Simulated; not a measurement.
**(HMg-mu-NH2)2 (Mg₂N₂H₆): one molecule under many settings**

How do the results and run time of (HMg-mu-NH2)2 (Mg₂N₂H₆) respond when the settings are drawn wide?

Method: the settings change from run to run; program: unnamed code, Gaussian basis.

## Step 1: The relaxed structure

The geometry comes from an earlier relaxation with PBE0-D4/def2-SVP; it is a stationary point, not always the lowest conformer.

10 atoms, charge 0, spin multiplicity 1.

Atoms are counted from 1 here; the program's logs count them from 0.

Bond lengths: Mg1–H2 1.716 Å, Mg1–N3 2.088 Å, Mg1–N6 2.088 Å, N3–Mg4 2.088 Å, N3–H7 1.024 Å, N3–H8 1.024 Å, Mg4–H5 1.716 Å, Mg4–N6 2.088 Å, N6–H9 1.024 Å, N6–H10 1.024 Å. Angles: H2–Mg1–N3 135.6°, H2–Mg1–N6 135.6°, N3–Mg1–N6 88.7°, Mg1–N3–Mg4 91.3°, Mg1–N3–H7 115.9°, Mg1–N3–H8 116.1°, Mg4–N3–H7 115.9°, Mg4–N3–H8 116.1°, H7–N3–H8 102.3°, N3–Mg4–H5 135.6°, N3–Mg4–N6 88.7°, H5–Mg4–N6 135.6°, Mg1–N6–Mg4 91.3°, Mg1–N6–H9 115.9°, Mg1–N6–H10 116.1°, Mg4–N6–H9 115.9°, Mg4–N6–H10 116.1°, H9–N6–H10 102.3°.

## Step 2: r2SCAN50/def2-mTZVP

This run has density fitting with def2-universal-jkfit, high accuracy.

File in.yaml:

```yaml
crystal:
  periodic: [false, false, false]
  atoms:
    - {symbol: Mg, position_ang: [1.431669, 0.327776, 0.266119]}
    - {symbol: H, position_ang: [3.078084, 0.704537, 0.572074]}
    - {symbol: N, position_ang: [-0.365746, 0.535943, 1.307663]}
    - {symbol: Mg, position_ang: [-1.431293, -0.330481, -0.264894]}
    - {symbol: H, position_ang: [-3.077152, -0.710850, -0.569284]}
    - {symbol: N, position_ang: [0.365675, -0.535524, -1.307837]}
    - {symbol: H, position_ang: [-0.631681, 1.493007, 1.555094]}
    - {symbol: H, position_ang: [-0.422125, 0.054132, 2.208954]}
    - {symbol: H, position_ang: [0.420215, -0.047955, -2.206289]}
    - {symbol: H, position_ang: [0.632343, -1.490584, -1.561600]}
basis:
  gaussian: {orbitals: def2-mTZVP, fitting: {mean_field: def2-universal-jkfit}}
hamiltonian: {xc: {name: r2SCAN50}}
accuracy: high
scf: {omitted_lower_state_checks: [starts]}
```

Run with:

```
$ dft run in.yaml --threads 4 --pin off --events-out ev --progress --plain --max-ram 3916MiB
```

Output:

```text
Functional definition: r2SCAN50
  name "r2SCAN50"
  cite "Bursch, Neugebauer, Ehlert & Grimme, J. Chem. Phys. 156, 134105 (2022) doi:10.1063/5.0086040"
  cite "Furness, Kaplan, Ning, Perdew & Sun, J. Phys. Chem. Lett. 11, 8208 (2020) doi:10.1021/acs.jpclett.0c02405"
  cite "Furness, Kaplan, Ning, Perdew & Sun, J. Phys. Chem. Lett. 11, 9248 (2020) doi:10.1021/acs.jpclett.0c03077"
  parent r2scan
  parameter a = 0.5
  parameter k0 = 0.174
  parameter k1 = 0.065
  parameter a1 = 4.9479
  exchange = (1 - a)*r2scan_x(k0 = k0, k1 = k1, a1 = a1) + a*exact_x
  correlation = r2scan_c
these checks for a lower state are left out or cut short: starts
486 factors; integrals over basis functions are off by at most 9.0e-1 eV
mean field evaluation 1: about -13956.4689 eV, gradient 6.8e1 eV
mean field evaluation 2: about -13954.9309 eV, gradient 7.0e1 eV
mean field evaluation 4: about -13965.0389 eV, gradient 3.4e-1 eV
mean field evaluation 8: about -13965.0422 eV, gradient 4.4e-3 eV
mean field evaluation 16: about -13965.0422 eV, gradient 1.8e-7 eV
mean field -13965.04223082 eV, -513.2058361369 hartree, gradient 2.5e-8 eV, S^2 0.000000; 0 other end points of the search recorded, 0 dependent functions left out
reference -13965.04223177 eV, -513.2058361721 hartree; 22, 22 occupied and 62, 62 virtual orbitals, 486 factors
Total energy: -13965.04223177 eV, -513.2058361721 hartree
Checks for a lower state left out: starts
```

It took 3.2 s on 4 threads of Arm Neoverse V2, shared host.

## Step 3: PBE/pcseg-2

Options: multiplicity 3, atoms shaken by 0.15 Å, D3(BJ) with three-body dispersion.

File in.yaml:

```yaml
crystal:
  periodic: [false, false, false]
  atoms:
    - {symbol: Mg, position_ang: [1.371651, 0.436221, 0.192377]}
    - {symbol: H, position_ang: [3.187930, 0.725171, 0.465746]}
    - {symbol: N, position_ang: [-0.304266, 0.494462, 1.056015]}
    - {symbol: Mg, position_ang: [-1.546030, -0.143525, -0.316568]}
    - {symbol: H, position_ang: [-3.115428, -0.609014, -0.590325]}
    - {symbol: N, position_ang: [0.524266, -0.588926, -1.134420]}
    - {symbol: H, position_ang: [-0.790423, 1.451532, 1.542670]}
    - {symbol: H, position_ang: [-0.225875, 0.241586, 2.304729]}
    - {symbol: H, position_ang: [0.434346, 0.067925, -2.252571]}
    - {symbol: H, position_ang: [0.849897, -1.413187, -1.645748]}
basis:
  gaussian: {orbitals: pcseg-2}
magnetization: {spin_polarized: true, initial_magnetization: 2}
hamiltonian: {xc: {name: PBE}, dispersion: d3bjatm}
scf: {omitted_lower_state_checks: [starts]}
output: {forces: true}
```

The command is unchanged.

Output, cut to the lines that bear on the results:

```text
Functional definition: PBE
  name "PBE"
  cite "Perdew, Burke & Ernzerhof, Phys. Rev. Lett. 77, 3865 (1996) doi:10.1103/PhysRevLett.77.3865"
  parent pbe
[...]
1050 factors; their error is unknown
[...]
mean field -13953.41760691 eV, -512.7786390878 hartree, gradient 2.4e-5 eV, S^2 2.006385; 0 other end points of the search recorded, 0 dependent functions left out
[...]
reference -13953.41767473 eV, -512.7786415801 hartree; 23, 21 occupied and 159, 161 virtual orbitals, 1050 factors
Total energy: -13953.62537955 eV, -512.7862745915 hartree
Atom 0 at     1.371651     0.436221     0.192377 Å, force     2.146901     1.181027     0.409433 eV/Å
Atom 1 at     3.187930     0.725171     0.465746 Å, force    -0.011873    -0.047194    -0.012178 eV/Å
Atom 2 at    -0.304266     0.494462     1.056015 Å, force    -2.886366     3.431821     8.201160 eV/Å
Atom 3 at    -1.546030    -0.143525    -0.316568 Å, force     1.099299     0.107094    -0.769129 eV/Å
Atom 4 at    -3.115428    -0.609014    -0.590325 Å, force    -1.033652    -0.500278    -0.150776 eV/Å
Atom 5 at     0.524266    -0.588926    -1.134420 Å, force    -1.014670     0.387632    -5.935256 eV/Å
Atom 6 at    -0.790423     1.451532     1.542670 Å, force     1.428690    -2.128869    -2.186446 eV/Å
Atom 7 at    -0.225875     0.241586     2.304729 Å, force     0.080559    -0.337019    -3.310779 eV/Å
Atom 8 at     0.434346     0.067925    -2.252571 Å, force     0.103766    -1.314786     3.504458 eV/Å
Atom 9 at     0.849897    -1.413187    -1.645748 Å, force     0.087346    -0.779427     0.249513 eV/Å
Dipole moment:     0.210826    -0.189998     0.144606 e Å
Checks for a lower state left out: starts
```

Wall time 3 s (4 threads of Arm Neoverse V2, shared host).

Largest force 9.347 eV/Å, dipole 1.53 D, ⟨S²⟩ 2.006.

## Step 4: RPA/def2-SVP

Set apart from the defaults: the search for lower states set to off.

File in.yaml:

```yaml
crystal:
  periodic: [false, false, false]
  atoms:
    - {symbol: Mg, position_ang: [1.431669, 0.327776, 0.266119]}
    - {symbol: H, position_ang: [3.078084, 0.704537, 0.572074]}
    - {symbol: N, position_ang: [-0.365746, 0.535943, 1.307663]}
    - {symbol: Mg, position_ang: [-1.431293, -0.330481, -0.264894]}
    - {symbol: H, position_ang: [-3.077152, -0.710850, -0.569284]}
    - {symbol: N, position_ang: [0.365675, -0.535524, -1.307837]}
    - {symbol: H, position_ang: [-0.631681, 1.493007, 1.555094]}
    - {symbol: H, position_ang: [-0.422125, 0.054132, 2.208954]}
    - {symbol: H, position_ang: [0.420215, -0.047955, -2.206289]}
    - {symbol: H, position_ang: [0.632343, -1.490584, -1.561600]}
basis:
  gaussian: {orbitals: def2-SVP}
hamiltonian: {xc: {name: HSE06}}
correlation: {method: rpa}
scf: {lower_state_search: off}
```

Launched as before.

Output, cut to the lines that bear on the results:

```text
Functional definition: HSE06
  name "HSE06"
  cite "Heyd, Scuseria & Ernzerhof, J. Chem. Phys. 118, 8207 (2003) doi:10.1063/1.1564060"
  cite "Krukau, Vydrov, Izmaylov & Scuseria, J. Chem. Phys. 125, 224106 (2006) doi:10.1063/1.2404663"
  cite "Heyd & Scuseria, J. Chem. Phys. 120, 7274 (2004) doi:10.1063/1.1668634"
  cite "Ernzerhof & Perdew, J. Chem. Phys. 109, 3313 (1998) doi:10.1063/1.476928"
  cite "Perdew, Burke & Ernzerhof, Phys. Rev. Lett. 77, 3865 (1996) doi:10.1103/PhysRevLett.77.3865"
  parent pbe
[...]
  # The whole range is PBE's own exchange, as in plane waves. The composition of these papers is wPBEh.
[...]
890 factors; integrals over basis functions are off by at most 9.6e-4 eV
103 factors; integrals over basis functions are off by at most 9.3e-7 eV
[...]
mean field -13953.09960516 eV, -512.7669527390 hartree, gradient 2.6e-6 eV, S^2 0.000000; 0 other end points of the search recorded, 0 dependent functions left out
4 core orbitals not correlated: weight in the atoms' cores, before any rotation towards them, 1.000 or more for the frozen orbitals, at most 0.000 for the correlated occupied ones
reference -13917.41201565 eV, -511.4554580144 hartree; 18, 18 occupied and 72, 72 virtual orbitals, 890 factors
Total energy: -13936.51622241 eV, -512.1575246635 hartree
Checks for a lower state left out: stability, starts, cluster_reference, orbital_swaps, neighbouring_geometries, increment
```

It took 0.85 s on 4 threads of Arm Neoverse V2, shared host.

## Step 5: All runs side by side

```csv
level,charge,multiplicity,geometry,functions,energy (eV),time
r2SCAN50/def2-mTZVP,0,1,relaxed,84,-13965.042,3.2 s
PBE/pcseg-2,0,3,shaken,182,-13953.625,3 s
RPA/def2-SVP,0,1,relaxed,94,-13936.516,0.85 s
```

## Step 6: What came out

| quantity | value |
| --- | --- |
| runs | 3 |
| quickest | RPA/def2-SVP, 0.85 s |
| slowest | r2SCAN50/def2-mTZVP, 3.2 s |
| spread of total energies, same state and geometry | 28.5 eV |

**Reading.** r2SCAN50/def2-mTZVP took 4 times as long as RPA/def2-SVP. The jobs differ in tasks and options as well as level. Total energies at one charge and spin differ by 29 eV between levels, so only differences within one level mean anything.
